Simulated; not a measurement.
# BeH₂+ (doublet): PBE0, B3LYP, CAM-B3LYP over a scan of the distance Be1–H2, cc-pVQZ, part 2 of 3

Gaussian basis; cc-pVQZ, all electrons in the functionals. The steps go on from the part before.

### Step 13. B3LYP, 1.130 Å

Input file in.yaml:

```yaml
crystal:
  periodic: [false, false, false]
  atoms:
    - {symbol: Be, position_ang: [0.000000, -0.176213, -0.016749]}
    - {symbol: H, position_ang: [0.000000, 0.681060, -0.752944]}
    - {symbol: H, position_ang: [0.000000, 0.894490, 0.902696]}
basis:
  gaussian: {orbitals: cc-pVQZ}
total_charge: 1
magnetization: {spin_polarized: true, initial_magnetization: 1}
hamiltonian: {xc: {name: B3LYP}}
```

Started as:

```bash
> dft run in.yaml --threads 1 --pin off --events-out ev --progress --plain --max-ram 2393MiB
```

The log of the run, cut to the lines that bear on the results:

```text
Functional definition: B3LYP
  name "B3LYP"
  cite "Stephens, Devlin, Chabalowski & Frisch, J. Phys. Chem. 98, 11623 (1994) doi:10.1021/j100096a001"
  cite "Becke, Phys. Rev. A 38, 3098 (1988) doi:10.1103/PhysRevA.38.3098"
  cite "Lee, Yang & Parr, Phys. Rev. B 37, 785 (1988) doi:10.1103/PhysRevB.37.785"
  cite "Vosko, Wilk & Nusair, Can. J. Phys. 58, 1200 (1980) doi:10.1139/p80-159"
[...]
315 factors; their error is unknown
[...]
mean field -421.19708485 eV, -15.4787073706 hartree, gradient 4.2e-5 eV, S^2 0.754772; 0 other end points of the search recorded, 0 dependent functions left out
reference -421.19724491 eV, -15.4787132528 hartree; 3, 2 occupied and 112, 113 virtual orbitals, 315 factors
Total energy: -421.19724491 eV, -15.4787132528 hartree
```

Wall time 1.2 s (1 thread of Arm Neoverse V1, shared host).

From the report: ⟨S²⟩ of the determinant 0.755 (pure doublet: 0.75).

### Step 14. B3LYP, 1.275 Å

Input file in.yaml:

```yaml
crystal:
  periodic: [false, false, false]
  atoms:
    - {symbol: Be, position_ang: [0.000000, -0.186267, -0.008114]}
    - {symbol: H, position_ang: [0.000000, 0.781010, -0.838777]}
    - {symbol: H, position_ang: [0.000000, 0.884436, 0.911331]}
basis:
  gaussian: {orbitals: cc-pVQZ}
total_charge: 1
magnetization: {spin_polarized: true, initial_magnetization: 1}
hamiltonian: {xc: {name: B3LYP}}
```

Same command.

The log of the run, cut to the lines that bear on the results:

```text
Functional definition: B3LYP
  name "B3LYP"
  cite "Stephens, Devlin, Chabalowski & Frisch, J. Phys. Chem. 98, 11623 (1994) doi:10.1021/j100096a001"
  cite "Becke, Phys. Rev. A 38, 3098 (1988) doi:10.1103/PhysRevA.38.3098"
  cite "Lee, Yang & Parr, Phys. Rev. B 37, 785 (1988) doi:10.1103/PhysRevB.37.785"
  cite "Vosko, Wilk & Nusair, Can. J. Phys. 58, 1200 (1980) doi:10.1139/p80-159"
[...]
315 factors; their error is unknown
[...]
mean field -421.66759518 eV, -15.4959983065 hartree, gradient 2.6e-5 eV, S^2 0.755381; 0 other end points of the search recorded, 0 dependent functions left out
reference -421.66776101 eV, -15.4960044005 hartree; 3, 2 occupied and 112, 113 virtual orbitals, 315 factors
Total energy: -421.66776101 eV, -15.4960044005 hartree
```

Run time: 1.1 s. Hardware: 1 thread of Arm Neoverse V1, shared host.

From the report: ⟨S²⟩ of the determinant 0.755 (pure doublet: 0.75).

### Step 15. B3LYP, 1.411 Å

Input file in.yaml:

```yaml
crystal:
  periodic: [false, false, false]
  atoms:
    - {symbol: Be, position_ang: [0.000000, -0.195718, 0.000002]}
    - {symbol: H, position_ang: [0.000000, 0.874967, -0.919464]}
    - {symbol: H, position_ang: [0.000000, 0.874985, 0.919447]}
basis:
  gaussian: {orbitals: cc-pVQZ}
total_charge: 1
magnetization: {spin_polarized: true, initial_magnetization: 1}
hamiltonian: {xc: {name: B3LYP}}
```

The command is unchanged.

The log of the run, cut to the lines that bear on the results:

```text
Functional definition: B3LYP
  name "B3LYP"
  cite "Stephens, Devlin, Chabalowski & Frisch, J. Phys. Chem. 98, 11623 (1994) doi:10.1021/j100096a001"
  cite "Becke, Phys. Rev. A 38, 3098 (1988) doi:10.1103/PhysRevA.38.3098"
  cite "Lee, Yang & Parr, Phys. Rev. B 37, 785 (1988) doi:10.1103/PhysRevB.37.785"
  cite "Vosko, Wilk & Nusair, Can. J. Phys. 58, 1200 (1980) doi:10.1139/p80-159"
[...]
315 factors; their error is unknown
[...]
mean field -421.75569735 eV, -15.4992360014 hartree, gradient 7.9e-6 eV, S^2 0.756486; 0 other end points of the search recorded, 0 dependent functions left out
reference -421.75586958 eV, -15.4992423308 hartree; 3, 2 occupied and 112, 113 virtual orbitals, 315 factors
Total energy: -421.75586958 eV, -15.4992423308 hartree
```

Run time: 1.1 s. Hardware: 1 thread of Arm Neoverse V1, shared host.

From the report: ⟨S²⟩ of the determinant 0.756 (pure doublet: 0.75).

### Step 16. B3LYP, 1.562 Å

Input file in.yaml:

```yaml
crystal:
  periodic: [false, false, false]
  atoms:
    - {symbol: Be, position_ang: [0.000000, -0.206167, 0.008975]}
    - {symbol: H, position_ang: [0.000000, 0.978842, -1.008668]}
    - {symbol: H, position_ang: [0.000000, 0.864536, 0.928420]}
basis:
  gaussian: {orbitals: cc-pVQZ}
total_charge: 1
magnetization: {spin_polarized: true, initial_magnetization: 1}
hamiltonian: {xc: {name: B3LYP}}
```

Same command.

The log of the run, cut to the lines that bear on the results:

```text
Functional definition: B3LYP
  name "B3LYP"
  cite "Stephens, Devlin, Chabalowski & Frisch, J. Phys. Chem. 98, 11623 (1994) doi:10.1021/j100096a001"
  cite "Becke, Phys. Rev. A 38, 3098 (1988) doi:10.1103/PhysRevA.38.3098"
  cite "Lee, Yang & Parr, Phys. Rev. B 37, 785 (1988) doi:10.1103/PhysRevB.37.785"
  cite "Vosko, Wilk & Nusair, Can. J. Phys. 58, 1200 (1980) doi:10.1139/p80-159"
[...]
315 factors; their error is unknown
[...]
mean field -421.65723910 eV, -15.4956177275 hartree, gradient 1.7e-5 eV, S^2 0.758505; 0 other end points of the search recorded, 0 dependent functions left out
reference -421.65741866 eV, -15.4956243262 hartree; 3, 2 occupied and 112, 113 virtual orbitals, 315 factors
Total energy: -421.65741866 eV, -15.4956243262 hartree
```

It took 1.2 s on 1 thread of Arm Neoverse V1, shared host.

From the report: ⟨S²⟩ of the determinant 0.759 (pure doublet: 0.75).

From 1.411 Å: +0.098 eV.

### Step 17. B3LYP, 1.726 Å

Input file in.yaml:

```yaml
crystal:
  periodic: [false, false, false]
  atoms:
    - {symbol: Be, position_ang: [0.000000, -0.217539, 0.018741]}
    - {symbol: H, position_ang: [0.000000, 1.091889, -1.105749]}
    - {symbol: H, position_ang: [0.000000, 0.853164, 0.938186]}
basis:
  gaussian: {orbitals: cc-pVQZ}
total_charge: 1
magnetization: {spin_polarized: true, initial_magnetization: 1}
hamiltonian: {xc: {name: B3LYP}}
```

The command is unchanged.

The log of the run, cut to the lines that bear on the results:

```text
Functional definition: B3LYP
  name "B3LYP"
  cite "Stephens, Devlin, Chabalowski & Frisch, J. Phys. Chem. 98, 11623 (1994) doi:10.1021/j100096a001"
  cite "Becke, Phys. Rev. A 38, 3098 (1988) doi:10.1103/PhysRevA.38.3098"
  cite "Lee, Yang & Parr, Phys. Rev. B 37, 785 (1988) doi:10.1103/PhysRevB.37.785"
  cite "Vosko, Wilk & Nusair, Can. J. Phys. 58, 1200 (1980) doi:10.1139/p80-159"
[...]
315 factors; their error is unknown
[...]
mean field -421.46130874 eV, -15.4884174196 hartree, gradient 2.8e-5 eV, S^2 0.761255; 0 other end points of the search recorded, 0 dependent functions left out
reference -421.46149609 eV, -15.4884243043 hartree; 3, 2 occupied and 112, 113 virtual orbitals, 315 factors
Total energy: -421.46149609 eV, -15.4884243043 hartree
```

Wall time 1.2 s (1 thread of Arm Neoverse V1, shared host).

From the report: ⟨S²⟩ of the determinant 0.761 (pure doublet: 0.75).

From 1.411 Å: +0.294 eV.

### Step 18. B3LYP, 1.907 Å

Input file in.yaml:

```yaml
crystal:
  periodic: [false, false, false]
  atoms:
    - {symbol: Be, position_ang: [0.000000, -0.230089, 0.029518]}
    - {symbol: H, position_ang: [0.000000, 1.216654, -1.212893]}
    - {symbol: H, position_ang: [0.000000, 0.840614, 0.948963]}
basis:
  gaussian: {orbitals: cc-pVQZ}
total_charge: 1
magnetization: {spin_polarized: true, initial_magnetization: 1}
hamiltonian: {xc: {name: B3LYP}}
```

Launched as before.

The log of the run, cut to the lines that bear on the results:

```text
Functional definition: B3LYP
  name "B3LYP"
  cite "Stephens, Devlin, Chabalowski & Frisch, J. Phys. Chem. 98, 11623 (1994) doi:10.1021/j100096a001"
  cite "Becke, Phys. Rev. A 38, 3098 (1988) doi:10.1103/PhysRevA.38.3098"
  cite "Lee, Yang & Parr, Phys. Rev. B 37, 785 (1988) doi:10.1103/PhysRevB.37.785"
  cite "Vosko, Wilk & Nusair, Can. J. Phys. 58, 1200 (1980) doi:10.1139/p80-159"
[...]
315 factors; their error is unknown
[...]
mean field -421.24133946 eV, -15.4803336974 hartree, gradient 1.1e-5 eV, S^2 0.763119; 0 other end points of the search recorded, 0 dependent functions left out
reference -421.24153383 eV, -15.4803408405 hartree; 3, 2 occupied and 112, 113 virtual orbitals, 315 factors
Total energy: -421.24153383 eV, -15.4803408405 hartree
```

Run time: 1.3 s. Hardware: 1 thread of Arm Neoverse V1, shared host.

From the report: ⟨S²⟩ of the determinant 0.763 (pure doublet: 0.75).

From 1.411 Å: +0.514 eV.

### Step 19. B3LYP, 2.243 Å

Input file in.yaml:

```yaml
crystal:
  periodic: [false, false, false]
  atoms:
    - {symbol: Be, position_ang: [0.000000, -0.253387, 0.049526]}
    - {symbol: H, position_ang: [0.000000, 1.448262, -1.411789]}
    - {symbol: H, position_ang: [0.000000, 0.817316, 0.968971]}
basis:
  gaussian: {orbitals: cc-pVQZ}
total_charge: 1
magnetization: {spin_polarized: true, initial_magnetization: 1}
hamiltonian: {xc: {name: B3LYP}}
```

Same command.

The log of the run, cut to the lines that bear on the results:

```text
Functional definition: B3LYP
  name "B3LYP"
  cite "Stephens, Devlin, Chabalowski & Frisch, J. Phys. Chem. 98, 11623 (1994) doi:10.1021/j100096a001"
  cite "Becke, Phys. Rev. A 38, 3098 (1988) doi:10.1103/PhysRevA.38.3098"
  cite "Lee, Yang & Parr, Phys. Rev. B 37, 785 (1988) doi:10.1103/PhysRevB.37.785"
  cite "Vosko, Wilk & Nusair, Can. J. Phys. 58, 1200 (1980) doi:10.1139/p80-159"
[...]
315 factors; their error is unknown
[...]
mean field -420.95697928 eV, -15.4698836535 hartree, gradient 2.0e-5 eV, S^2 0.758916; 0 other end points of the search recorded, 0 dependent functions left out
reference -420.95718292 eV, -15.4698911372 hartree; 3, 2 occupied and 112, 113 virtual orbitals, 315 factors
Total energy: -420.95718292 eV, -15.4698911372 hartree
```

Run time: 1.2 s. Hardware: 1 thread of Arm Neoverse V1, shared host.

From the report: ⟨S²⟩ of the determinant 0.759 (pure doublet: 0.75).

From 1.411 Å: +0.799 eV.

### Step 20. B3LYP, 2.672 Å

Input file in.yaml:

```yaml
crystal:
  periodic: [false, false, false]
  atoms:
    - {symbol: Be, position_ang: [0.000000, -0.283133, 0.075071]}
    - {symbol: H, position_ang: [0.000000, 1.743976, -1.665738]}
    - {symbol: H, position_ang: [0.000000, 0.787570, 0.994516]}
basis:
  gaussian: {orbitals: cc-pVQZ}
total_charge: 1
magnetization: {spin_polarized: true, initial_magnetization: 1}
hamiltonian: {xc: {name: B3LYP}}
```

Same command.

The log of the run, cut to the lines that bear on the results:

```text
Functional definition: B3LYP
  name "B3LYP"
  cite "Stephens, Devlin, Chabalowski & Frisch, J. Phys. Chem. 98, 11623 (1994) doi:10.1021/j100096a001"
  cite "Becke, Phys. Rev. A 38, 3098 (1988) doi:10.1103/PhysRevA.38.3098"
  cite "Lee, Yang & Parr, Phys. Rev. B 37, 785 (1988) doi:10.1103/PhysRevB.37.785"
  cite "Vosko, Wilk & Nusair, Can. J. Phys. 58, 1200 (1980) doi:10.1139/p80-159"
[...]
315 factors; their error is unknown
[...]
mean field -420.77768353 eV, -15.4632946565 hartree, gradient 2.6e-5 eV, S^2 0.752376; 0 other end points of the search recorded, 0 dependent functions left out
reference -420.77789030 eV, -15.4633022548 hartree; 3, 2 occupied and 112, 113 virtual orbitals, 315 factors
Total energy: -420.77789030 eV, -15.4633022548 hartree
```

Wall time 1.1 s (1 thread of Arm Neoverse V1, shared host).

From the report: ⟨S²⟩ of the determinant 0.752 (pure doublet: 0.75).

From 1.411 Å: +0.978 eV.

### Step 21. B3LYP, 3.113 Å

Input file in.yaml:

```yaml
crystal:
  periodic: [false, false, false]
  atoms:
    - {symbol: Be, position_ang: [0.000000, -0.313711, 0.101330]}
    - {symbol: H, position_ang: [0.000000, 2.047961, -1.926790]}
    - {symbol: H, position_ang: [0.000000, 0.756992, 1.020775]}
basis:
  gaussian: {orbitals: cc-pVQZ}
total_charge: 1
magnetization: {spin_polarized: true, initial_magnetization: 1}
hamiltonian: {xc: {name: B3LYP}}
```

Same command.

The log of the run, cut to the lines that bear on the results:

```text
Functional definition: B3LYP
  name "B3LYP"
  cite "Stephens, Devlin, Chabalowski & Frisch, J. Phys. Chem. 98, 11623 (1994) doi:10.1021/j100096a001"
  cite "Becke, Phys. Rev. A 38, 3098 (1988) doi:10.1103/PhysRevA.38.3098"
  cite "Lee, Yang & Parr, Phys. Rev. B 37, 785 (1988) doi:10.1103/PhysRevB.37.785"
  cite "Vosko, Wilk & Nusair, Can. J. Phys. 58, 1200 (1980) doi:10.1139/p80-159"
[...]
315 factors; their error is unknown
[...]
mean field -420.68061969 eV, -15.4597276259 hartree, gradient 3.1e-5 eV, S^2 0.750470; 0 other end points of the search recorded, 0 dependent functions left out
reference -420.68083802 eV, -15.4597356496 hartree; 3, 2 occupied and 112, 113 virtual orbitals, 315 factors
Total energy: -420.68083802 eV, -15.4597356496 hartree
```

Wall time 1.1 s (1 thread of Arm Neoverse V1, shared host).

From the report: ⟨S²⟩ of the determinant 0.750 (pure doublet: 0.75).

From 1.411 Å: +1.075 eV.

### Step 22. B3LYP, 3.740 Å

Input file in.yaml:

```yaml
crystal:
  periodic: [false, false, false]
  atoms:
    - {symbol: Be, position_ang: [0.000000, -0.357187, 0.138666]}
    - {symbol: H, position_ang: [0.000000, 2.480158, -2.297945]}
    - {symbol: H, position_ang: [0.000000, 0.713516, 1.058111]}
basis:
  gaussian: {orbitals: cc-pVQZ}
total_charge: 1
magnetization: {spin_polarized: true, initial_magnetization: 1}
hamiltonian: {xc: {name: B3LYP}}
```

The command is unchanged.

The log of the run, cut to the lines that bear on the results:

```text
Functional definition: B3LYP
  name "B3LYP"
  cite "Stephens, Devlin, Chabalowski & Frisch, J. Phys. Chem. 98, 11623 (1994) doi:10.1021/j100096a001"
  cite "Becke, Phys. Rev. A 38, 3098 (1988) doi:10.1103/PhysRevA.38.3098"
  cite "Lee, Yang & Parr, Phys. Rev. B 37, 785 (1988) doi:10.1103/PhysRevB.37.785"
  cite "Vosko, Wilk & Nusair, Can. J. Phys. 58, 1200 (1980) doi:10.1139/p80-159"
[...]
315 factors; their error is unknown
[...]
mean field -420.61128974 eV, -15.4571797974 hartree, gradient 5.1e-5 eV, S^2 0.750047; 2 other end points of the search recorded, 0 dependent functions left out
reference -420.61153244 eV, -15.4571887163 hartree; 3, 2 occupied and 112, 113 virtual orbitals, 315 factors
Total energy: -420.61153244 eV, -15.4571887163 hartree
```

It took 1.2 s on 1 thread of Arm Neoverse V1, shared host.

From the report: ⟨S²⟩ of the determinant 0.750 (pure doublet: 0.75).

From 1.411 Å: +1.144 eV.

### Step 23. B3LYP, 4.701 Å

Input file in.yaml:

```yaml
crystal:
  periodic: [false, false, false]
  atoms:
    - {symbol: Be, position_ang: [0.000000, -0.423821, 0.195889]}
    - {symbol: H, position_ang: [0.000000, 3.142585, -2.866813]}
    - {symbol: H, position_ang: [0.000000, 0.646882, 1.115334]}
basis:
  gaussian: {orbitals: cc-pVQZ}
total_charge: 1
magnetization: {spin_polarized: true, initial_magnetization: 1}
hamiltonian: {xc: {name: B3LYP}}
```

Same command.

The log of the run, cut to the lines that bear on the results:

```text
Functional definition: B3LYP
  name "B3LYP"
  cite "Stephens, Devlin, Chabalowski & Frisch, J. Phys. Chem. 98, 11623 (1994) doi:10.1021/j100096a001"
  cite "Becke, Phys. Rev. A 38, 3098 (1988) doi:10.1103/PhysRevA.38.3098"
  cite "Lee, Yang & Parr, Phys. Rev. B 37, 785 (1988) doi:10.1103/PhysRevB.37.785"
  cite "Vosko, Wilk & Nusair, Can. J. Phys. 58, 1200 (1980) doi:10.1139/p80-159"
[...]
315 factors; their error is unknown
[...]
mean field -420.57840494 eV, -15.4559713032 hartree, gradient 7.1e-6 eV, S^2 0.750003; 2 other end points of the search recorded, 0 dependent functions left out
reference -420.57866021 eV, -15.4559806841 hartree; 3, 2 occupied and 112, 113 virtual orbitals, 315 factors
Total energy: -420.57866021 eV, -15.4559806841 hartree
```

Wall time 1.4 s (1 thread of Arm Neoverse V1, shared host).

From the report: ⟨S²⟩ of the determinant 0.750 (pure doublet: 0.75).

From 1.411 Å: +1.177 eV.

### Step 24. CAM-B3LYP, 1.130 Å

Input file in.yaml:

```yaml
crystal:
  periodic: [false, false, false]
  atoms:
    - {symbol: Be, position_ang: [0.000000, -0.176213, -0.016749]}
    - {symbol: H, position_ang: [0.000000, 0.681060, -0.752944]}
    - {symbol: H, position_ang: [0.000000, 0.894490, 0.902696]}
basis:
  gaussian: {orbitals: cc-pVQZ}
total_charge: 1
magnetization: {spin_polarized: true, initial_magnetization: 1}
hamiltonian: {xc: {name: CAM-B3LYP}}
```

Launched as before.

The log of the run, cut to the lines that bear on the results:

```text
Functional definition: CAM-B3LYP
  name "CAM-B3LYP"
  cite "Yanai, Tew & Handy, Chem. Phys. Lett. 393, 51 (2004) doi:10.1016/j.cplett.2004.06.011"
  cite "Iikura, Tsuneda, Yanai & Hirao, J. Chem. Phys. 115, 3540 (2001) doi:10.1063/1.1383587"
  cite "Becke, Phys. Rev. A 38, 3098 (1988) doi:10.1103/PhysRevA.38.3098"
  cite "Lee, Yang & Parr, Phys. Rev. B 37, 785 (1988) doi:10.1103/PhysRevB.37.785"
[...]
  # Exact exchange under (alpha + beta erf(omega r))/r, Becke's under what is left of 1/r.
[...]
315 factors; their error is unknown
118 factors; integrals over basis functions are off by at most 3.3e-5 eV
[...]
mean field -420.38156854 eV, -15.4487376989 hartree, gradient 3.6e-5 eV, S^2 0.755873; 0 other end points of the search recorded, 0 dependent functions left out
reference -420.38164594 eV, -15.4487405434 hartree; 3, 2 occupied and 112, 113 virtual orbitals, 315 factors
Total energy: -420.38164594 eV, -15.4487405434 hartree
```

It took 1.3 s on 1 thread of Arm Neoverse V1, shared host.

From the report: ⟨S²⟩ of the determinant 0.756 (pure doublet: 0.75).

### Step 25. CAM-B3LYP, 1.275 Å

Input file in.yaml:

```yaml
crystal:
  periodic: [false, false, false]
  atoms:
    - {symbol: Be, position_ang: [0.000000, -0.186267, -0.008114]}
    - {symbol: H, position_ang: [0.000000, 0.781010, -0.838777]}
    - {symbol: H, position_ang: [0.000000, 0.884436, 0.911331]}
basis:
  gaussian: {orbitals: cc-pVQZ}
total_charge: 1
magnetization: {spin_polarized: true, initial_magnetization: 1}
hamiltonian: {xc: {name: CAM-B3LYP}}
```

Launched as before.

The log of the run, cut to the lines that bear on the results:

```text
Functional definition: CAM-B3LYP
  name "CAM-B3LYP"
  cite "Yanai, Tew & Handy, Chem. Phys. Lett. 393, 51 (2004) doi:10.1016/j.cplett.2004.06.011"
  cite "Iikura, Tsuneda, Yanai & Hirao, J. Chem. Phys. 115, 3540 (2001) doi:10.1063/1.1383587"
  cite "Becke, Phys. Rev. A 38, 3098 (1988) doi:10.1103/PhysRevA.38.3098"
  cite "Lee, Yang & Parr, Phys. Rev. B 37, 785 (1988) doi:10.1103/PhysRevB.37.785"
[...]
  # Exact exchange under (alpha + beta erf(omega r))/r, Becke's under what is left of 1/r.
[...]
315 factors; their error is unknown
118 factors; integrals over basis functions are off by at most 3.2e-5 eV
[...]
mean field -420.84986583 eV, -15.4659473068 hartree, gradient 4.0e-5 eV, S^2 0.756730; 0 other end points of the search recorded, 0 dependent functions left out
reference -420.84994620 eV, -15.4659502605 hartree; 3, 2 occupied and 112, 113 virtual orbitals, 315 factors
Total energy: -420.84994620 eV, -15.4659502605 hartree
```

Wall time 1.2 s (1 thread of Arm Neoverse V1, shared host).

From the report: ⟨S²⟩ of the determinant 0.757 (pure doublet: 0.75).

### Step 26. CAM-B3LYP, 1.411 Å

Input file in.yaml:

```yaml
crystal:
  periodic: [false, false, false]
  atoms:
    - {symbol: Be, position_ang: [0.000000, -0.195718, 0.000002]}
    - {symbol: H, position_ang: [0.000000, 0.874967, -0.919464]}
    - {symbol: H, position_ang: [0.000000, 0.874985, 0.919447]}
basis:
  gaussian: {orbitals: cc-pVQZ}
total_charge: 1
magnetization: {spin_polarized: true, initial_magnetization: 1}
hamiltonian: {xc: {name: CAM-B3LYP}}
```

Launched as before.

The log of the run, cut to the lines that bear on the results:

```text
Functional definition: CAM-B3LYP
  name "CAM-B3LYP"
  cite "Yanai, Tew & Handy, Chem. Phys. Lett. 393, 51 (2004) doi:10.1016/j.cplett.2004.06.011"
  cite "Iikura, Tsuneda, Yanai & Hirao, J. Chem. Phys. 115, 3540 (2001) doi:10.1063/1.1383587"
  cite "Becke, Phys. Rev. A 38, 3098 (1988) doi:10.1103/PhysRevA.38.3098"
  cite "Lee, Yang & Parr, Phys. Rev. B 37, 785 (1988) doi:10.1103/PhysRevB.37.785"
[...]
  # Exact exchange under (alpha + beta erf(omega r))/r, Becke's under what is left of 1/r.
[...]
315 factors; their error is unknown
118 factors; integrals over basis functions are off by at most 4.0e-5 eV
[...]
mean field -420.93507214 eV, -15.4690785811 hartree, gradient 2.8e-5 eV, S^2 0.758251; 0 other end points of the search recorded, 0 dependent functions left out
reference -420.93515579 eV, -15.4690816551 hartree; 3, 2 occupied and 112, 113 virtual orbitals, 315 factors
Total energy: -420.93515579 eV, -15.4690816551 hartree
```

Wall time 1.3 s (1 thread of Arm Neoverse V1, shared host).

From the report: ⟨S²⟩ of the determinant 0.758 (pure doublet: 0.75).

### Step 27. CAM-B3LYP, 1.562 Å

Input file in.yaml:

```yaml
crystal:
  periodic: [false, false, false]
  atoms:
    - {symbol: Be, position_ang: [0.000000, -0.206167, 0.008975]}
    - {symbol: H, position_ang: [0.000000, 0.978842, -1.008668]}
    - {symbol: H, position_ang: [0.000000, 0.864536, 0.928420]}
basis:
  gaussian: {orbitals: cc-pVQZ}
total_charge: 1
magnetization: {spin_polarized: true, initial_magnetization: 1}
hamiltonian: {xc: {name: CAM-B3LYP}}
```

Launched as before.

The log of the run, cut to the lines that bear on the results:

```text
Functional definition: CAM-B3LYP
  name "CAM-B3LYP"
  cite "Yanai, Tew & Handy, Chem. Phys. Lett. 393, 51 (2004) doi:10.1016/j.cplett.2004.06.011"
  cite "Iikura, Tsuneda, Yanai & Hirao, J. Chem. Phys. 115, 3540 (2001) doi:10.1063/1.1383587"
  cite "Becke, Phys. Rev. A 38, 3098 (1988) doi:10.1103/PhysRevA.38.3098"
  cite "Lee, Yang & Parr, Phys. Rev. B 37, 785 (1988) doi:10.1103/PhysRevB.37.785"
[...]
  # Exact exchange under (alpha + beta erf(omega r))/r, Becke's under what is left of 1/r.
[...]
315 factors; their error is unknown
118 factors; integrals over basis functions are off by at most 3.3e-5 eV
[...]
mean field -420.83432481 eV, -15.4653761851 hartree, gradient 4.8e-5 eV, S^2 0.760944; 0 other end points of the search recorded, 0 dependent functions left out
reference -420.83441219 eV, -15.4653793962 hartree; 3, 2 occupied and 112, 113 virtual orbitals, 315 factors
Total energy: -420.83441219 eV, -15.4653793962 hartree
```

It took 1.4 s on 1 thread of Arm Neoverse V1, shared host.

From the report: ⟨S²⟩ of the determinant 0.761 (pure doublet: 0.75).

From 1.411 Å: +0.101 eV.

[end of part 2 of 3]
